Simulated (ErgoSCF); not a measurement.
# C5H6 (SMILES C#CC(=C)C): HSE(Ergo)/STO-2G

We compute the energy of C5H6. 

The results are computed with ErgoSCF 3.8.

**The experiment to reproduce.**

NIST CCCBDB quotes, for the gas: dipole moment 0.51 D.

The session ends by setting its results against them.

**1. Starting point**

C5H6: 11 atoms, total charge 0, spin state singlet. SMILES: `C#CC(=C)C`. The coordinates come from a PBE0-D4/def2-TZVP relaxation.

Bond lengths: C1–C2 1.203 Å, C2–C3 1.426 Å, C3–C4 1.335 Å, C3–C5 1.500 Å, C1–H6 1.064 Å, C4–H7 1.084 Å, C4–H8 1.082 Å, C5–H9 1.093 Å, C5–H10 1.093 Å, C5–H11 1.090 Å. Some angles: C1–C2–C3 177.6°, C2–C3–C4 120.8°, C2–C3–C5 116.1°, C4–C3–C5 123.1°, C2–C1–H6 179.2°, C3–C4–H7 120.7°, C3–C4–H8 121.4°, C3–C5–H9 110.6°, C3–C5–H10 110.6°, C3–C5–H11 110.8°.

**2. A single-point energy at HSE(Ergo)/STO-2G**

Input file molecule.xyz:

```xyz
11
C5H6
C     -1.345100     1.765600     1.023600
C     -0.786700     0.836000     0.502900
C     -0.073000    -0.237900    -0.105500
C     -0.718400    -1.309500    -0.570900
C      1.416500    -0.080200    -0.182900
H     -1.852900     2.580700     1.482100
H     -0.174900    -2.125300    -1.033200
H     -1.795300    -1.393800    -0.500600
H      1.842600     0.040200     0.816500
H      1.678700     0.815000    -0.752400
H      1.874100    -0.947800    -0.659100
```

The run is started by

```bash
$ ergo -m molecule.xyz -e 'set_nthreads(1)' -e 'basis = "STO-2G"' -e 'scf.use_diagonalization = 1' -e 'scf.max_number_of_iterations = 150' -e 'scf.output_mulliken_pop = 1' -e 'tmpdir = "."' -e 'run "HSE"'
```

The log of the run:

```text
INMA ERGO version 3.8
[... 21 lines left out ...]
INSC nuclearEnergy, energy_2el, energy = 143.477209, 189.285042, -147.130737
[... 14 lines left out ...]
INSC nuclearEnergy, energy_2el, energy = 143.477209, 200.705117, -185.812153
[... 15 lines left out ...]
INSC nuclearEnergy, energy_2el, energy = 143.477209, 205.321028, -186.176768
[... 15 lines left out ...]
INSC nuclearEnergy, energy_2el, energy = 143.477209, 205.239661, -186.178860
[... 15 lines left out ...]
INSC nuclearEnergy, energy_2el, energy = 143.477209, 205.242290, -186.178900
[... 15 lines left out ...]
INSC nuclearEnergy, energy_2el, energy = 143.477209, 205.242251, -186.178900
[... 10 lines left out ...]
RESC CONVERGED after  12 iterations.
[... 2 lines left out ...]
INSC SCF: dipole_moment_x [atomic units] =       0.11914222
[... 1 line left out ...]
INSC SCF: dipole_moment_z [atomic units] =      -0.02887785
[... 12 lines left out ...]
INSC Sum of Mulliken atomic charges:      -0.0000000
```

Wall time 6 s (1 thread of AMD EPYC, shared host); peak memory 0.27 GiB.

**3. Summary of results**

At HSE(Ergo)/STO-2G:

| quantity | value |
| --- | --- |
| total energy | -186.17890 Eh |
| dipole moment | 0.32 D |

**Reading.** Experiment gives 0.51 D for the dipole moment (NIST CCCBDB), so the computed value is 0.19 D (37 %) too low.
